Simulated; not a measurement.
**BF+ (doublet): correlated methods under varied settings at distance B1–F2 = 1.070 Å**

What do other methods and options give for BF+ (doublet) at this geometry, and how long do they take?

Computed with an electronic-structure code, Gaussian basis. Level: the settings change from run to run.

30 further runs of the same task are left out: 8 for a known fault of the program, 14 that didn't finish, 8 set aside as unsound or not needed. Runs told in other sessions of the task aren't counted.

## Step 1: The geometry

The geometry derives from a PBE0/def2-TZVP stationary point (not a proven minimum). One bond is set to the value named and the two fragments are kept rigid.

2 atoms, charge 1, spin multiplicity 2.

Atoms are counted from 1 here; the program's logs count them from 0.

Bond lengths: B1–F2 1.070 Å.

## Step 2: CCSDT(Q)/B/6-31G

in.yaml

```yaml
crystal:
  periodic: [false, false, false]
  atoms:
    - {symbol: B, position_ang: [0.000000, 0.000000, 0.000000]}
    - {symbol: F, position_ang: [0.000000, 0.000000, 1.070000]}
basis:
  gaussian: {orbitals: 6-31G, point_charges: [{charge: -0.50, position_ang: [3.390, -0.527, -0.569]}]}
total_charge: 1
magnetization: {spin_polarized: true, initial_magnetization: 1}
hamiltonian: {xc: {name: PBE0}}
correlation: {method: ccsdt_q_b, electrons: all, diis_vectors: 4}
scf: {omitted_lower_state_checks: [cluster_reference]}
```

Run with:

```
$ dft run in.yaml --threads 1 --pin off --events-out ev --progress --plain --max-ram 2393MiB
```

The log of the run:

```text
Functional definition: PBE0
  name "PBE0"
  cite "Adamo & Barone, J. Chem. Phys. 110, 6158 (1999) doi:10.1063/1.478522"
  cite "Perdew, Burke & Ernzerhof, Phys. Rev. Lett. 77, 3865 (1996) doi:10.1103/PhysRevLett.77.3865"
  parent pbe
  parameter a = 0.25
  parameter kappa = 0.804
  parameter beta = 0.06672455060314922
  exchange = (1 - a)*pbe_x(kappa = kappa, mu = beta*pi^2/3) + a*exact_x
  correlation = pbe_c(beta = beta)
these checks for a lower state are left out or cut short: cluster_reference
342 factors; integrals over basis functions are off by at most 1.8e-7 eV
mean field evaluation 1: about -3365.5086 eV, gradient 6.0e1 eV
mean field evaluation 2: about -3365.4864 eV, gradient 6.0e1 eV
mean field evaluation 4: about -3376.8118 eV, gradient 3.8e0 eV
mean field evaluation 8: about -3376.8936 eV, gradient 4.1e-2 eV
mean field evaluation 16: about -3376.8936 eV, gradient 4.2e-6 eV
mean field evaluation 32: about -3341.5924 eV, gradient 1.4e1 eV
mean field -3376.89357910 eV, -124.0985500912 hartree, gradient 4.2e-6 eV, S^2 0.753919; 0 other end points of the search recorded, 0 dependent functions left out
reference -3366.11632862 eV, -123.7024934410 hartree; 7, 6 occupied and 11, 12 virtual orbitals, 342 factors
second order -4.29053329 eV of doubles, -0.17787903 eV of singles
cycle   1  -3.99764378 eV  change    4.6e-1 eV  update   8.3e-2
cycle   2  -4.25043896 eV  change   -2.5e-1 eV  update   4.8e-2
cycle   3  -4.33574519 eV  change   -8.5e-2 eV  update   1.1e-2
cycle   4  -4.33887256 eV  change   -3.1e-3 eV  update   4.5e-3
cycle   5  -4.33410182 eV  change    4.8e-3 eV  update   2.5e-3
cycle   6  -4.33483738 eV  change   -7.4e-4 eV  update   9.7e-4
cycle   7  -4.33650113 eV  change   -1.7e-3 eV  update   4.4e-4
cycle   8  -4.33579254 eV  change    7.1e-4 eV  update   2.4e-4
cycle   9  -4.33601822 eV  change   -2.3e-4 eV  update   7.6e-5
cycle  10  -4.33600518 eV  change    1.3e-5 eV  update   3.0e-5
cycle  11  -4.33599476 eV  change    1.0e-5 eV  update   1.4e-5
cycle  12  -4.33599356 eV  change    1.2e-6 eV  update   8.0e-6
cycle  13  -4.33599360 eV  change   -4.1e-8 eV  update   2.3e-6
cycle  14  -4.33599303 eV  change    5.7e-7 eV  update   1.3e-6
cycle  15  -4.33599506 eV  change   -2.0e-6 eV  update   5.5e-7
cycle  16  -4.33599534 eV  change   -2.8e-7 eV  update   3.7e-7
perturbative correction -0.00762541 eV, -0.0002802287 hartree
Total energy: -3370.45994937 eV, -123.8621185594 hartree
Checks for a lower state left out: cluster_reference
```

Run time: 3.8 s. Hardware: 1 thread of Arm Neoverse N1, shared host.

From the report: ⟨S²⟩ of the determinant 0.754 (pure doublet: 0.75); correlation -4.3436 eV; T1 0.006; largest double amplitude 0.04. The orbitals are Kohn-Sham ones, so correlation energy and T1 don't compare with those on Hartree-Fock orbitals.

## Step 3: CISD/6-31G

in.yaml

```yaml
crystal:
  periodic: [false, false, false]
  atoms:
    - {symbol: B, position_ang: [0.000000, 0.000000, 0.000000]}
    - {symbol: F, position_ang: [0.000000, 0.000000, 1.070000]}
basis:
  gaussian: {orbitals: 6-31G}
total_charge: 1
magnetization: {spin_polarized: false, initial_magnetization: 1}
correlation: {active_space: {ras: {orbitals: [4, 1, 11], electrons: 9, max_holes: 2, max_particles: 2}, fixed_orbitals: true}}
accuracy: high
output: {forces: true}
```

The command is unchanged.

The log of the run:

```text
Functional definition: HF
  name "HF"
  cite "Fock, Z. Phys. 61, 126 (1930) doi:10.1007/BF01340294"
  parent pbe
  exchange = exact_x
  correlation = 0
353 factors; integrals over basis functions are off by at most 3.2e-9 eV
mean field evaluation 1: about -3357.4911 eV, gradient 6.1e1 eV
mean field evaluation 2: about -3357.5038 eV, gradient 6.1e1 eV
mean field evaluation 4: about -3364.1619 eV, gradient 1.3e0 eV
mean field evaluation 8: about -3364.1755 eV, gradient 3.2e-3 eV
mean field -3364.17545636 eV, -123.6311677013 hartree, gradient 1.8e-8 eV, S^2 0.750000; 0 other end points of the search recorded, 0 dependent functions left out
reference -3364.17545636 eV, -123.6311677013 hartree; 7, 6 occupied and 11, 12 virtual orbitals, 353 factors
state -3368.06970277 eV, -123.7742786171 hartree
the calculation of the forces begins
mean field evaluation 16: about -3364.1656 eV, gradient 1.1e-1 eV
Total energy: -3368.06970277 eV, -123.7742786171 hartree
Atom 0 at     0.000000     0.000000     0.000000 Å, force    -0.000000     0.000000   -22.198436 eV/Å
Atom 1 at     0.000000     0.000000     1.070000 Å, force     0.000000    -0.000000    22.198436 eV/Å
Dipole moment:    -0.000000     0.000000    -0.606726 e Å
```

Wall time 0.99 s (1 thread of Arm Neoverse N1, shared host).

From the report: 1,454 determinants.

## Step 4: HF (ROHF)/6-31G

in.yaml

```yaml
crystal:
  periodic: [false, false, false]
  atoms:
    - {symbol: B, position_ang: [0.000000, 0.000000, 0.000000]}
    - {symbol: F, position_ang: [0.000000, 0.000000, 1.070000]}
basis:
  gaussian: {orbitals: 6-31G}
total_charge: 1
magnetization: {spin_polarized: false, initial_magnetization: 1}
hamiltonian: {xc: hf}
accuracy: high
scf: {lower_state_search: full}
output: {orbitals: {seedname: orbitals}}
```

Same command.

The log of the run:

```text
Functional definition: HF
  name "HF"
  cite "Fock, Z. Phys. 61, 126 (1930) doi:10.1007/BF01340294"
  parent pbe
  exchange = exact_x
  correlation = 0
353 factors; integrals over basis functions are off by at most 3.2e-9 eV
mean field evaluation 1: about -3357.4911 eV, gradient 6.1e1 eV
mean field evaluation 2: about -3357.5038 eV, gradient 6.1e1 eV
mean field evaluation 4: about -3364.1619 eV, gradient 1.3e0 eV
mean field evaluation 8: about -3364.1755 eV, gradient 3.2e-3 eV
mean field evaluation 16: about -3289.5386 eV, gradient 1.6e2 eV
mean field evaluation 32: about -3364.1754 eV, gradient 7.2e-2 eV
mean field evaluation 64: about -3364.1755 eV, gradient 5.5e-3 eV
mean field evaluation 96: about -3364.1755 eV, gradient 4.9e-3 eV
mean field -3364.17545636 eV, -123.6311677013 hartree, gradient 1.8e-8 eV, S^2 0.750000; 6 other end points of the search recorded, 0 dependent functions left out
reference -3364.17545636 eV, -123.6311677013 hartree; 7, 6 occupied and 11, 12 virtual orbitals, 353 factors
Total energy: -3364.17545636 eV, -123.6311677013 hartree
```

Run time: 0.27 s. Hardware: 1 thread of Arm Neoverse N1, shared host.

## Step 5: BCCD on UHF/6-31G

in.yaml

```yaml
crystal:
  periodic: [false, false, false]
  atoms:
    - {symbol: B, position_ang: [0.000000, 0.000000, 0.000000]}
    - {symbol: F, position_ang: [0.000000, 0.000000, 1.070000]}
basis:
  gaussian: {orbitals: 6-31G}
total_charge: 1
magnetization: {spin_polarized: true, initial_magnetization: 1}
correlation: {method: bccd, electrons: valence}
accuracy: high
output: {forces: true}
```

Launched as before.

The log of the run:

```text
Functional definition: HF
  name "HF"
  cite "Fock, Z. Phys. 61, 126 (1930) doi:10.1007/BF01340294"
  parent pbe
  exchange = exact_x
  correlation = 0
353 factors; integrals over basis functions are off by at most 3.2e-9 eV
mean field evaluation 1: about -3357.4436 eV, gradient 4.4e1 eV
mean field evaluation 2: about -3357.4574 eV, gradient 4.4e1 eV
mean field evaluation 4: about -3364.1511 eV, gradient 2.1e0 eV
mean field evaluation 8: about -3364.2092 eV, gradient 1.2e-1 eV
mean field evaluation 16: about -3364.2095 eV, gradient 2.0e-8 eV
mean field -3364.20947592 eV, -123.6324178969 hartree, gradient 2.0e-8 eV, S^2 0.756070; 0 other end points of the search recorded, 0 dependent functions left out
2 core orbitals not correlated: weight in the atoms' cores, before any rotation towards them, 1.000 or more for the frozen orbitals, at most 0.000 for the correlated occupied ones
reference -3364.20947592 eV, -123.6324178969 hartree; 5, 4 occupied and 11, 12 virtual orbitals, 353 factors
second order -3.99328372 eV of doubles, -0.00000000 eV of singles
cycle   1  -3.78121233 eV  change    2.1e-1 eV  update   6.9e-2
cycle   2  -3.93374400 eV  change   -1.5e-1 eV  update   2.4e-2
cycle   3  -3.96611370 eV  change   -3.2e-2 eV  update   1.2e-2
cycle   4  -3.96428009 eV  change    1.8e-3 eV  update   3.2e-3
cycle   5  -3.96469185 eV  change   -4.1e-4 eV  update   1.4e-3
cycle   6  -3.96547302 eV  change   -7.8e-4 eV  update   4.0e-4
cycle   7  -3.96550570 eV  change   -3.3e-5 eV  update   1.2e-4
cycle   8  -3.96552493 eV  change   -1.9e-5 eV  update   4.5e-5
cycle   9  -3.96554443 eV  change   -2.0e-5 eV  update   1.6e-5
cycle  10  -3.96553725 eV  change    7.2e-6 eV  update   4.1e-6
cycle  11  -3.96553702 eV  change    2.3e-7 eV  update   9.9e-7
cycle  12  -3.96553666 eV  change    3.6e-7 eV  update   2.9e-7
cycle  13  -3.96553653 eV  change    1.4e-7 eV  update   8.9e-8
cycle  14  -3.96553659 eV  change   -6.3e-8 eV  update   3.3e-8
cycle  15  -3.96553657 eV  change    1.7e-8 eV  update   1.8e-8
cycle  16  -3.96553632 eV  change    2.5e-7 eV  update   7.2e-8
cycle  17  -3.96553635 eV  change   -2.9e-8 eV  update   3.4e-8
cycle  18  -3.96553632 eV  change    3.2e-8 eV  update   1.3e-8
cycle  19  -3.96553632 eV  change   7.4e-11 eV  update   4.4e-9
cycle  20  -3.96553631 eV  change    1.2e-9 eV  update   1.2e-9
cycle  21  -3.96553631 eV  change   6.4e-10 eV  update  3.3e-10
the calculation of the forces begins
Total energy: -3368.17501223 eV, -123.7781486684 hartree
Atom 0 at     0.000000     0.000000     0.000000 Å, force    -0.000000     0.000000   -22.235500 eV/Å
Atom 1 at     0.000000     0.000000     1.070000 Å, force     0.000000    -0.000000    22.235500 eV/Å
Dipole moment:     0.000000     0.000000    -0.605102 e Å
```

Wall time 0.99 s (1 thread of Arm Neoverse N1, shared host).

From the report: ⟨S²⟩ of the determinant 0.756 (pure doublet: 0.75); correlation -3.9655 eV; largest double amplitude 0.04.

## Step 6: CASSCF(3,7)/6-31G

in.yaml

```yaml
crystal:
  periodic: [false, false, false]
  atoms:
    - {symbol: B, position_ang: [0.000000, 0.000000, 0.000000]}
    - {symbol: F, position_ang: [0.000000, 0.000000, 1.070000]}
basis:
  gaussian: {orbitals: 6-31G}
total_charge: 1
magnetization: {spin_polarized: false, initial_magnetization: 1}
correlation: {active_space: {window: {electrons: 3, orbitals: 7}}}
```

Launched as before.

The log of the run:

```text
Functional definition: HF
  name "HF"
  cite "Fock, Z. Phys. 61, 126 (1930) doi:10.1007/BF01340294"
  parent pbe
  exchange = exact_x
  correlation = 0
201 factors; integrals over basis functions are off by at most 9.6e-5 eV
mean field evaluation 1: about -3357.4911 eV, gradient 6.1e1 eV
mean field evaluation 2: about -3357.5037 eV, gradient 6.1e1 eV
mean field evaluation 4: about -3364.1617 eV, gradient 1.3e0 eV
mean field evaluation 8: about -3364.1753 eV, gradient 3.2e-3 eV
mean field -3364.17533217 eV, -123.6311631374 hartree, gradient 1.1e-6 eV, S^2 0.750000; 0 other end points of the search recorded, 0 dependent functions left out
reference -3364.17533217 eV, -123.6311631374 hartree; 7, 6 occupied and 11, 12 virtual orbitals, 201 factors
state -3364.72348463 eV, -123.6513073686 hartree
Total energy: -3364.72348463 eV, -123.6513073686 hartree
```

Run time: 1.8 s. Hardware: 1 thread of Arm Neoverse N1, shared host.

From the report: 147 determinants; active occupations 1.98, 1.00, 0.02, 0.00, 0.00, 0.00, 0.00.

## Step 7: CCSDT on ROHF/6-31G*

in.yaml

```yaml
crystal:
  periodic: [false, false, false]
  atoms:
    - {symbol: B, position_ang: [0.000000, 0.000000, 0.000000]}
    - {symbol: F, position_ang: [0.000000, 0.000000, 1.070000]}
basis:
  gaussian: {orbitals: "6-31G*"}
total_charge: 1
magnetization: {spin_polarized: false, initial_magnetization: 1}
correlation: {method: ccsdt, electrons: all, diis_vectors: 2}
accuracy: high
scf: {lower_state_search: full}
```

The command is unchanged.

The log of the run:

```text
Functional definition: HF
  name "HF"
  cite "Fock, Z. Phys. 61, 126 (1930) doi:10.1007/BF01340294"
  parent pbe
  exchange = exact_x
  correlation = 0
519 factors; integrals over basis functions are off by at most 2.8e-9 eV
mean field evaluation 1: about -3360.0019 eV, gradient 6.1e1 eV
mean field evaluation 2: about -3360.0055 eV, gradient 6.1e1 eV
mean field evaluation 4: about -3366.2908 eV, gradient 1.5e0 eV
mean field evaluation 8: about -3366.3079 eV, gradient 2.2e-4 eV
mean field evaluation 16: about -3366.2859 eV, gradient 1.5e0 eV
mean field evaluation 32: about -3366.3077 eV, gradient 2.8e-1 eV
mean field evaluation 64: about -3366.3079 eV, gradient 9.5e-9 eV
mean field evaluation 96: about -3366.2892 eV, gradient 1.3e0 eV
mean field -3366.30787354 eV, -123.7095325870 hartree, gradient 2.8e-8 eV, S^2 0.750000; 6 other end points of the search recorded, 0 dependent functions left out
reference -3366.30787354 eV, -123.7095325870 hartree; 7, 6 occupied and 23, 24 virtual orbitals, 519 factors
second order -5.55779049 eV of doubles, -0.01196541 eV of singles
cycle   1  -5.50936360 eV  change    6.1e-2 eV  update   7.1e-2
cycle   2  -5.72138937 eV  change   -2.1e-1 eV  update   3.3e-2
cycle   3  -5.84206597 eV  change   -1.2e-1 eV  update   1.4e-2
cycle   4  -5.83275419 eV  change    9.3e-3 eV  update   4.0e-3
cycle   5  -5.83302467 eV  change   -2.7e-4 eV  update   2.1e-3
cycle   6  -5.83237972 eV  change    6.4e-4 eV  update   1.1e-3
cycle   7  -5.83121886 eV  change    1.2e-3 eV  update   5.9e-4
cycle   8  -5.83136199 eV  change   -1.4e-4 eV  update   2.5e-4
cycle   9  -5.83128022 eV  change    8.2e-5 eV  update   1.2e-4
cycle  10  -5.83114566 eV  change    1.3e-4 eV  update   6.5e-5
cycle  11  -5.83116359 eV  change   -1.8e-5 eV  update   2.9e-5
cycle  12  -5.83112469 eV  change    3.9e-5 eV  update   1.5e-5
cycle  13  -5.83111617 eV  change    8.5e-6 eV  update   1.0e-5
cycle  14  -5.83111364 eV  change    2.5e-6 eV  update   5.3e-6
cycle  15  -5.83110872 eV  change    4.9e-6 eV  update   3.0e-6
cycle  16  -5.83111078 eV  change   -2.1e-6 eV  update   1.8e-6
cycle  17  -5.83110962 eV  change    1.2e-6 eV  update   8.4e-7
cycle  18  -5.83111048 eV  change   -8.6e-7 eV  update   4.3e-7
cycle  19  -5.83111044 eV  change    4.3e-8 eV  update   3.1e-7
cycle  20  -5.83111043 eV  change    6.7e-9 eV  update   1.4e-7
cycle  21  -5.83111058 eV  change   -1.5e-7 eV  update   9.1e-8
cycle  22  -5.83111057 eV  change    4.5e-9 eV  update   5.8e-8
cycle  23  -5.83111064 eV  change   -6.5e-8 eV  update   3.1e-8
cycle  24  -5.83111062 eV  change    1.5e-8 eV  update   2.0e-8
cycle  25  -5.83111062 eV  change   9.9e-10 eV  update   1.5e-8
cycle  26  -5.83111061 eV  change    1.4e-8 eV  update   8.4e-9
cycle  27  -5.83111061 eV  change   -5.2e-9 eV  update   5.7e-9
cycle  28  -5.83111061 eV  change   3.8e-10 eV  update   1.8e-9
cycle  29  -5.83111061 eV  change  -6.5e-10 eV  update  6.3e-10
Total energy: -3372.13898415 eV, -123.9238219496 hartree
```

Wall time 15 s (1 thread of Arm Neoverse N1, shared host).

From the report: correlation -5.8311 eV; T1 0.015; largest double amplitude 0.04.

## Step 8: All runs side by side

Where basis and cores are those of an earlier FCI/6-31G run (-3368.3141 eV), and the records show the same count of frozen orbitals and kind of state, the miss against it is given; a blank cell means that this couldn't be shown.

```csv
level,correlated,functions,energy (eV),from FCI (meV),time
"CCSDT(Q)/B/6-31G (beside a point charge, on PBE0 orbitals)",all,18,-3370.4599,,3.8 s
CISD/6-31G,outside noble gas,18,-3368.0697,244.4,0.99 s
HF (ROHF)/6-31G,,18,-3364.1755,4138.6,0.27 s
BCCD on UHF/6-31G,valence,18,-3368.1750,139.1,0.99 s
"CASSCF(3,7)/6-31G",,18,-3364.7235,3590.6,1.8 s
CCSDT on ROHF/6-31G*,all,30,-3372.1390,,15 s
```

## Step 9: Outcome

| quantity | value |
| --- | --- |
| runs | 6 |
| quickest | HF (ROHF)/6-31G, 0.27 s |
| slowest | CCSDT on ROHF/6-31G*, 15 s |

**Reading.** Total energies in different bases, with other cores or another treatment of relativity can't be set against each other. CCSDT on ROHF/6-31G* took 54 times as long as HF (ROHF)/6-31G; the jobs differ in more than the method. Among the correlated runs with a miss given, it spans +139 to +244 meV. Hartree-Fock, CASSCF and CASCI lack dynamic correlation by design.
